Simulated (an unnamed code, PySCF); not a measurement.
Molecule: PH2, charge 0, multiplicity 2. SMILES: [PH2]
Coordinates optimised at B3LYP-D3(BJ)/def2-TZVP (unnamed code):
```
P
H 1 1.4234
H 1 1.4234 2 91.73
```
Charge 0, spin multiplicity 2.

Wanted: enthalpy of formation at 298 K, in kcal/mol. Terms: non-relativistic; dispersion terms only where a functional's name holds one; UHF or UKS for open shells; no spin-orbit coupling. First-principles rows: single points at B3LYP-D3(BJ) geometries (unnamed code), with unscaled harmonic terms from B3LYP/6-31G* at its own minima, enthalpies of formation by atomisation with measured atoms.

| species | coefficient | E at BP86/def2-SVP (PySCF), Eh | E at wB97M-V/def2-TZVPD (unnamed code), Eh | H(298 K) - E, kcal/mol |
|---|---|---|---|---|
| [PH2] (PH2) | +1 | -342.43079 | -342.48054 | 10.84 |
| H atom | -2 | -0.49913 | -0.49411 | - |
| P atom | -1 | -341.17839 | -341.24171 | - |

The atoms take no thermal term, since their enthalpies of formation at 0 K are used: the result is the sum of coefficient times E, plus the molecule's thermal term, plus number times (enthalpy of formation minus H(298) - H(0)) over the atoms. Measured values of the atoms (G2/97 table in ASE), kcal/mol:

```json
[
 {"atom": "H", "number": "2", "enthalpy of formation of the gas at 0 K": "51.63", "H(298) - H(0) of the element's standard state": "1.01"},
 {"atom": "P", "number": "1", "enthalpy of formation of the gas at 0 K": "75.42", "H(298) - H(0) of the element's standard state": "1.28"}
]
```

Measured values: G2/97 table in ASE (Curtiss et al.); they hold spin-orbit and core effects, anharmonicity.  Value to compare with, the measured value: 33.1 kcal/mol. 1 Eh = 627.5095 kcal/mol.

Work the quantity out at each level, and compare with the measured value.


- BP86/def2-SVP: the sum of coefficient times E is -0.25414 Eh, or -159.48 kcal/mol; the thermal terms add 10.84; the atoms' measured terms add 175.38. Result: 26.7 kcal/mol. Its error against the measured value is -6.4 kcal/mol.
- wB97M-V/def2-TZVPD: the sum of coefficient times E is -0.25061 Eh, or -157.26 kcal/mol; the thermal terms add 10.84; the atoms' measured terms add 175.38. Result: 29.0 kcal/mol. Its error against the measured value is -4.1 kcal/mol.
